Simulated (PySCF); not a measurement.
**PBE0/STO-6G run of NO+ (nitrosonium)**

Aim: the energy change on altering one bond length of NO+ (nitrosonium) at PBE0/STO-6G, from 2 runs. Input form: a Python script.

The results are computed with PySCF 2.14.0.

26 further runs of the same task are left out: 13 that didn't finish, 13 set aside as unsound or not needed.

## 1. The molecule

NO+: 2 atoms, total charge +1, spin state singlet. SMILES: `N#[O+]`. Geometry: the measured bond length.

Bond lengths: N1–O2 1.063 Å.

## 2. The energy at PBE0/STO-6G

Contents of job.py:

```python
from pyscf import gto, dft

mol = gto.M(
    atom='''
N    0.000000   0.000000   0.000000
O    0.000000   0.000000   1.063220
''',
    verbose=4,
    basis='sto-6g',
    max_memory=1860,
    spin=0,
    charge=1,
)

myscf = dft.RKS(mol, xc='pbe0')
myscf.conv_tol = 1e-10
myscf.grids.level = 5
myscf.kernel()
if not myscf.converged:
    myscf = myscf.newton().run(myscf.mo_coeff, myscf.mo_occ)

energy = myscf.e_tot
print('Final energy', energy)
```

Run with:

```
$ OMP_NUM_THREADS=1 python job.py
```

Output:

```text
PySCF version 2.14.0

[INPUT] num. atoms = 2
[INPUT] num. electrons = 14
[INPUT] charge = 1
[INPUT] spin (= nelec alpha-beta = 2S) = 0
[INPUT] symmetry False subgroup None
[INPUT] Mole.unit = angstrom
[INPUT] Symbol           X                Y                Z      unit          X                Y                Z       unit  Magmom
[INPUT]  1 N      0.000000000000   0.000000000000   0.000000000000 AA    0.000000000000   0.000000000000   0.000000000000 Bohr   0.0
[INPUT]  2 O      0.000000000000   0.000000000000   1.063220000000 AA    0.000000000000   0.000000000000   2.009194610160 Bohr   0.0

nuclear repulsion = 27.8718645355806
number of shells = 6
number of NR pGTOs = 60
number of NR cGTOs = 10
basis = sto-6g
ecp = {}

******** <class 'pyscf.dft.rks.RKS'> ********
method = RKS
initial guess = minao
damping factor = 0
level_shift factor = 0
DIIS = <class 'pyscf.scf.diis.CDIIS'>
diis_start_cycle = 1
diis_space = 8
diis_damp = 0
SCF conv_tol = 1e-10
SCF conv_tol_grad = None
SCF max_cycles = 50
direct_scf = True
direct_scf_tol = 1e-13
XC library pyscf.dft.libxc version 7.0.0
    S. Lehtola, C. Steigemann, M. J.T. Oliveira, and M. A.L. Marques.,  SoftwareX 7, 1–5 (2018)
XC functionals = pbe0
radial grids:
    Treutler-Ahlrichs [JCP 102, 346 (1995); DOI:10.1063/1.469408] (M4) radial grids

becke partition: Becke, JCP 88, 2547 (1988); DOI:10.1063/1.454033
pruning grids: <function nwchem_prune>
grids dens level: 5
symmetrized grids: False
atomic radii adjust function: <function treutler_atomic_radii_adjust>
small_rho_cutoff = 0
Set gradient conv threshold to 1e-05
Initial guess from minao.
tot grids = 85096
init E= -129.804820203083
  HOMO = -0.409038681201554  LUMO = -0.0196789286276913  gap/eV = 10.59502
cycle= 1 E= -128.843979089507  delta_E= 0.961  |g|= 0.298  |ddm|= 2.31
  HOMO = -0.939418748879025  LUMO = -0.525767234676707  gap/eV = 11.25603
cycle= 2 E= -128.762868409563  delta_E= 0.0811  |g|= 0.697  |ddm|= 0.84
  HOMO = -0.938331753792983  LUMO = -0.528862160641949  gap/eV = 11.14224
cycle= 3 E= -128.868935351452  delta_E= -0.106  |g|= 0.0117  |ddm|= 0.528
  HOMO = -0.939657694063231  LUMO = -0.525263957357432  gap/eV = 11.27623
cycle= 4 E= -128.868964559549  delta_E= -2.92e-05  |g|= 0.00213  |ddm|= 0.0115
  HOMO = -0.939637205437501  LUMO = -0.525217163929947  gap/eV = 11.27694
cycle= 5 E= -128.868965512783  delta_E= -9.53e-07  |g|= 6.55e-05  |ddm|= 0.00166
  HOMO = -0.9396300784225  LUMO = -0.525219467214172  gap/eV = 11.27669
cycle= 6 E= -128.868965513663  delta_E= -8.8e-10  |g|= 5.01e-06  |ddm|= 6.92e-05
  HOMO = -0.939630471866979  LUMO = -0.525219401155345  gap/eV = 11.27670
cycle= 7 E= -128.868965513668  delta_E= -5.12e-12  |g|= 7.89e-08  |ddm|= 4.06e-06
  HOMO = -0.93963047099751  LUMO = -0.525219403786239  gap/eV = 11.27670
Extra cycle  E= -128.868965513668  delta_E= -5.68e-14  |g|= 1.86e-07  |ddm|= 2.03e-07
converged SCF energy = -128.868965513668
Final energy -128.86896551366817
```

Run time: 1.3 s. Hardware: 1 thread of Arm Neoverse V1, shared host; peak memory 0.15 GiB.

## 3. The distorted shape

Contents of input.py:

```python
from pyscf import gto, dft

mol = gto.M(
    atom='N 0.000000 0.000000 -0.212680; O 0.000000 0.000000 1.063220',
    max_memory=1860,
    spin=0,
    basis='sto-6g',
    verbose=3,
    charge=1,
)

myscf = dft.RKS(mol)
myscf.xc = 'pbe0'
myscf.conv_tol = 1e-10
myscf.grids.level = 5
myscf.kernel()
if not myscf.converged:
    myscf = myscf.newton().run(myscf.mo_coeff, myscf.mo_occ)

e_tot = myscf.e_tot
print('Final energy', e_tot)
```

Run with:

```
$ OMP_NUM_THREADS=1 python input.py
```

Output:

```text
converged SCF energy = -128.902714871063
Final energy -128.9027148710631
```

Wall time 1.4 s (1 thread of Arm Neoverse V1, shared host); peak memory 0.15 GiB.

## 4. Outcome

At PBE0/STO-6G:

| quantity | value |
| --- | --- |
| first shape: total energy | -128.86897 Eh |
| first shape: HOMO energy | -25.57 eV |
| first shape: LUMO energy | -14.29 eV |
| first shape: HOMO–LUMO gap | 11.28 eV |
| distorted shape: total energy | -128.90271 Eh |
| distorted shape: HOMO energy | -24.23 eV |
| distorted shape: LUMO energy | -15.09 eV |
| distorted shape: HOMO–LUMO gap | 9.14 eV |
| energy change with the N1–O2 bond stretched from 1.063 to 1.276 Å | -0.918 eV |

What this shows: With the N1–O2 bond stretched from 1.063 to 1.276 Å the energy falls by 0.92 eV (21.2 kcal/mol). The first shape isn't relaxed at this level, so the change isn't measured from a minimum. The minimal basis adds a large error of its own.
